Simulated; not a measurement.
# CHP (singlet): one geometry, many settings at scale of all distances = 1.715

What do other methods and options give for CHP (singlet) at this geometry, and how long do they take?

The runs use an electronic-structure code, Gaussian basis; the settings change from run to run.

24 further runs of the same task are left out: 7 for a known fault of the program, 13 that didn't finish, 4 set aside as unsound or not needed.

## Step 1: What is computed

The geometry derives from a PBE0/def2-TZVP stationary point (not a proven minimum). All distances are scaled together.

3 atoms, charge 0, spin multiplicity 1.

Atoms are counted from 1 here; the program's logs count them from 0.

No contacts short enough for the rule that draws bonds.

As a file:

```csv
atom,x (Å),y (Å),z (Å)
C1,0.00000,0.00000,2.63630
P2,0.00000,0.00000,-0.10033
H3,0.00000,0.00000,-2.53597
```

## Step 2: CISD/cc-pVDZ

The input, in.yaml:

```yaml
crystal:
  periodic: [false, false, false]
  atoms:
    - {symbol: C, position_ang: [0.000000, 0.000000, 2.636298]}
    - {symbol: P, position_ang: [0.000000, 0.000000, -0.100328]}
    - {symbol: H, position_ang: [0.000000, 0.000000, -2.535970]}
basis:
  gaussian: {orbitals: cc-pVDZ, point_charges: [{charge: -1.00, position_ang: [4.418, -0.917, 0.653]}]}
correlation: {active_space: {ras: {orbitals: [5, 0, 26], electrons: 10, max_holes: 2, max_particles: 2}, fixed_orbitals: true}}
```

Command:

```bash
dft run in.yaml --threads 1 --pin off --events-out ev --progress --plain --max-ram 2393MiB
```

The program printed:

```text
Functional definition: HF
  name "HF"
  cite "Fock, Z. Phys. 61, 126 (1930) doi:10.1007/BF01340294"
  parent pbe
  exchange = exact_x
  correlation = 0
371 factors; integrals over basis functions are off by at most 1.6e-3 eV
mean field evaluation 1: about -10292.4396 eV, gradient 3.8e1 eV
mean field evaluation 2: about -10292.4425 eV, gradient 3.8e1 eV
mean field evaluation 4: about -10291.1722 eV, gradient 5.8e1 eV
mean field evaluation 8: about -10300.1657 eV, gradient 2.3e1 eV
mean field evaluation 16: about -10304.8184 eV, gradient 8.9e-2 eV
mean field evaluation 32: about -10304.8198 eV, gradient 8.4e-2 eV
mean field evaluation 64: about -10304.8378 eV, gradient 1.9e-1 eV
mean field evaluation 96: about -10304.2332 eV, gradient 3.7e0 eV
mean field evaluation 128: about -10304.5241 eV, gradient 7.7e-2 eV
mean field evaluation 160: about -10304.6346 eV, gradient 2.4e-6 eV
mean field evaluation 192: about -10298.9819 eV, gradient 6.7e0 eV
mean field evaluation 224: about -10304.8380 eV, gradient 2.9e-2 eV
mean field evaluation 256: about -10304.8283 eV, gradient 3.8e-1 eV
mean field evaluation 288: about -10304.6346 eV, gradient 2.1e-6 eV
mean field evaluation 320: about -10192.7340 eV, gradient 1.5e2 eV
mean field evaluation 352: about -10302.5905 eV, gradient 3.8e0 eV
mean field -10304.83802979 eV, -378.6958127248 hartree, gradient 2.4e-6 eV, S^2 0.000000; 28 other end points of the search recorded, 0 dependent functions left out
reference -10304.83802979 eV, -378.6958127248 hartree; 11, 11 occupied and 26, 26 virtual orbitals, 371 factors
state -10310.85181148 eV, -378.9168151256 hartree
Total energy: -10310.85181148 eV, -378.9168151256 hartree
```

It took 1.5 s on 1 thread of Arm Neoverse V2, shared host.

From the report: 23,661 determinants.

## Step 3: CISD/STO-3G

The input, in.yaml:

```yaml
crystal:
  periodic: [false, false, false]
  atoms:
    - {symbol: C, position_ang: [0.000000, 0.000000, 2.636298]}
    - {symbol: P, position_ang: [0.000000, 0.000000, -0.100328]}
    - {symbol: H, position_ang: [0.000000, 0.000000, -2.535970]}
basis:
  gaussian: {orbitals: STO-3G}
correlation: {active_space: {ras: {orbitals: [5, 0, 4], electrons: 10, max_holes: 2, max_particles: 2}, fixed_orbitals: true}}
```

Same command.

The program printed, shortened:

```text
Functional definition: HF
  name "HF"
  cite "Fock, Z. Phys. 61, 126 (1930) doi:10.1007/BF01340294"
  parent pbe
[...]
167 factors; integrals over basis functions are off by at most 2.3e-5 eV
[...]
mean field -10183.65987298 eV, -374.2425975993 hartree, gradient 1.2e-6 eV, S^2 0.000000; 18 other end points of the search recorded, 0 dependent functions left out
reference -10183.65987298 eV, -374.2425975993 hartree; 11, 11 occupied and 4, 4 virtual orbitals, 167 factors
state -10189.00166308 eV, -374.4389047647 hartree
Total energy: -10189.00166308 eV, -374.4389047647 hartree
```

Run time: 0.18 s. Hardware: 1 thread of Arm Neoverse V2, shared host.

From the report: 167 determinants.

## Step 4: NEVPT2(4,9)/6-31G

The input, in.yaml:

```yaml
crystal:
  periodic: [false, false, false]
  atoms:
    - {symbol: C, position_ang: [0.000000, 0.000000, 2.636298]}
    - {symbol: P, position_ang: [0.000000, 0.000000, -0.100328]}
    - {symbol: H, position_ang: [0.000000, 0.000000, -2.535970]}
basis:
  gaussian: {orbitals: 6-31G, fitting: {mean_field: def2-universal-jkfit}}
correlation: {method: sc_nevpt2, electrons: valence, active_space: {window: {electrons: 4, orbitals: 9}}}
output: {forces: true}
```

Same command.

The program printed, shortened:

```text
Functional definition: HF
  name "HF"
  cite "Fock, Z. Phys. 61, 126 (1930) doi:10.1007/BF01340294"
  parent pbe
[...]
221 factors; integrals over basis functions are off by at most 1.6e-1 eV
[...]
mean field -10303.75728352 eV, -378.6560960320 hartree, gradient 2.4e-6 eV, S^2 0.000000; 17 other end points of the search recorded, 0 dependent functions left out; unrestricted orbitals would lower it
reference -10303.75728352 eV, -378.6560960320 hartree; 11, 11 occupied and 13, 13 virtual orbitals, 221 factors
state -10308.10025593 eV, -378.8156973241 hartree
state -10308.10025593 eV, -378.8156973241 hartree; corrected -10309.97141008 eV, -378.8844609710 hartree
state -10307.34445643 eV, -378.7879222047 hartree
state -10307.34445643 eV, -378.7879222047 hartree; corrected -10309.40185219 eV, -378.8635301045 hartree
state -10308.10025593 eV, -378.8156973241 hartree; corrected -10309.97141008 eV, -378.8844609710 hartree
[...]
Total energy: -10309.97141008 eV, -378.8844609710 hartree
Atom 0 at     0.000000     0.000000     2.636298 Å, force     0.000000     0.000000    -0.473678 eV/Å
Atom 1 at     0.000000     0.000000    -0.100328 Å, force    -0.000000    -0.000000    -2.331906 eV/Å
Atom 2 at     0.000000     0.000000    -2.535970 Å, force     0.000000     0.000000     2.805584 eV/Å
Dipole moment:     0.000000     0.000000    -0.054329 e Å
```

It took 8.5 s on 1 thread of Arm Neoverse V2, shared host.

From the report: 432 determinants; active occupations 1.21, 1.21, 0.78, 0.78, 0.00, 0.00, 0.00, 0.00, 0.00.

## Step 5: BCCD on UHF/def2-SVP

The input, in.yaml:

```yaml
crystal:
  periodic: [false, false, false]
  atoms:
    - {symbol: C, position_ang: [0.000000, 0.000000, 2.636298]}
    - {symbol: P, position_ang: [0.000000, 0.000000, -0.100328]}
    - {symbol: H, position_ang: [0.000000, 0.000000, -2.535970]}
basis:
  gaussian: {orbitals: def2-SVP}
magnetization: {spin_polarized: true, initial_magnetization: 0}
correlation: {method: bccd, electrons: outside_noble_gas}
scf: {lower_state_search: full}
output: {forces: true}
```

Same command.

The program printed, shortened:

```text
Functional definition: HF
  name "HF"
  cite "Fock, Z. Phys. 61, 126 (1930) doi:10.1007/BF01340294"
  parent pbe
[...]
357 factors; integrals over basis functions are off by at most 7.3e-4 eV
[...]
mean field -10306.16331818 eV, -378.7445161749 hartree, gradient 3.1e-6 eV, S^2 2.813901; 55 other end points of the search recorded, 0 dependent functions left out
determinant -10306.16331818 eV, -378.7445161749 hartree, with singles and doubles -10310.53486666 eV, -378.9051676181 hartree
determinant -10306.13368188 eV, -378.7434270609 hartree, with singles and doubles -10310.59571442 eV, -378.9074037320 hartree
determinant -10305.71416856 eV, -378.7280102306 hartree, with singles and doubles -10310.17279409 eV, -378.8918616967 hartree
determinant -10304.82461033 eV, -378.6953195686 hartree, with singles and doubles -10309.76514146 eV, -378.8768807389 hartree
[...]
6 core orbitals not correlated: weight in the atoms' cores, before any rotation towards them, 1.000 or more for the frozen orbitals, at most 0.000 for the correlated occupied ones
reference -10306.16331818 eV, -378.7445161749 hartree; 5, 5 occupied and 26, 26 virtual orbitals, 357 factors
second order -3.24658520 eV of doubles, -0.00000000 eV of singles
cycle   1  -4.46191322 eV  change   -3.2e-2 eV  update   3.2e-2
[...]
cycle  37  -4.42747447 eV  change   -3.0e-8 eV  update   1.7e-8
WARN: the results are in doubt because among natural orbitals full CI differs from the method by -0.080 eV
[...]
Total energy: -10310.59079266 eV, -378.9072228608 hartree
Atom 0 at     0.000000     0.000000     2.636298 Å, force     0.000000     0.000000    -0.195160 eV/Å
Atom 1 at     0.000000     0.000000    -0.100328 Å, force    -0.000000    -0.000000    -1.229307 eV/Å
Atom 2 at     0.000000     0.000000    -2.535970 Å, force     0.000000     0.000000     1.424467 eV/Å
Dipole moment:    -0.000000     0.000000    -0.075211 e Å
In doubt: among natural orbitals full CI differs from the method by -0.080 eV
```

Run time: 13 s. Hardware: 1 thread of Arm Neoverse V2, shared host.

From the report: ⟨S²⟩ of the determinant 2.814 (pure singlet: 0.00); correlation -4.4275 eV; largest double amplitude 0.20. The determinant is far from a pure spin state, so its energy mixes those of several spin states (harmless only where they are near-degenerate, as at dissociation). Mind the lines of doubt at the end of the log.

## Step 6: All runs side by side

 † marks a result that the program doubts.

```csv
level,correlated,functions,energy (eV),time
CISD/cc-pVDZ (beside a point charge),outside noble gas,37,-10310.8518,1.5 s
CISD/STO-3G,outside noble gas,15,-10189.0017,0.18 s
"NEVPT2(4,9)/6-31G",valence,24,-10309.9714,8.5 s
BCCD on UHF/def2-SVP †,outside noble gas,37,-10310.5908,13 s
```

## Step 7: Results

```
quantity                         value
    runs                             4
quickest           CISD/STO-3G, 0.18 s
 slowest  BCCD on UHF/def2-SVP †, 13 s
```

Total energies in different bases, with other cores or another treatment of relativity can't be set against each other. BCCD on UHF/def2-SVP † took 72 times as long as CISD/STO-3G; the jobs differ in more than the method.
